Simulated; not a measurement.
Body-centred tetragonal In, treated with RPBE (plane waves, PAW).

Numerical settings: plane-wave cutoff 520 eV, 24×24×24 k mesh, Fermi–Dirac smearing 0.05 eV, scalar-relativistic PAW data made under PBE.

Energies at three volumes about the minimum:

```csv
V (Å³/atom),E − E_lowest (meV/atom)
28.176,1.18
28.751,0.00
29.326,0.98
```

Q: Fit a parabola by hand: where is the minimum, and what is the bulk modulus?

A: Slopes: (0.00 − 1.18)/(28.751 − 28.176) = -2.052 and (0.98 − 0.00)/(29.326 − 28.751) = 1.704 meV/Å³. Curvature E″ = 2 × (1.704 − (-2.052))/(29.326 − 28.176) = 6.532 meV/Å⁶. From the middle of the first interval, the slope vanishes at V0 = 28.4635 − (-2.052)/6.532 = 28.778 Å³/atom. B = V0 E″ = 28.778 × 6.532 meV/Å³ × 0.1602 GPa per meV/Å³ = 30.1 GPa. The full Birch–Murnaghan fit to all volumes gives V0 = 28.764 Å³/atom and B0 = 29.9 GPa.

Shape and atoms are relaxed at each volume.

Measured, for comparison: bulk modulus 44.7 GPa, equilibrium volume per atom 25.70 Å³/atom (copied from a table, unchecked, extrapolated to 0 K and zero-point effects removed; as tabulated in Lejaeghere et al. (2013), arXiv:1204.2733). Computed less measured: bulk modulus not scored (unchecked), equilibrium volume per atom not scored (unchecked).

Note: the computed volume is over a tenth larger than the measured one, though body-centred tetragonal is indium's own phase. RPBE tends to underbind such soft metals, which makes their cells too large and their bulk moduli too low.
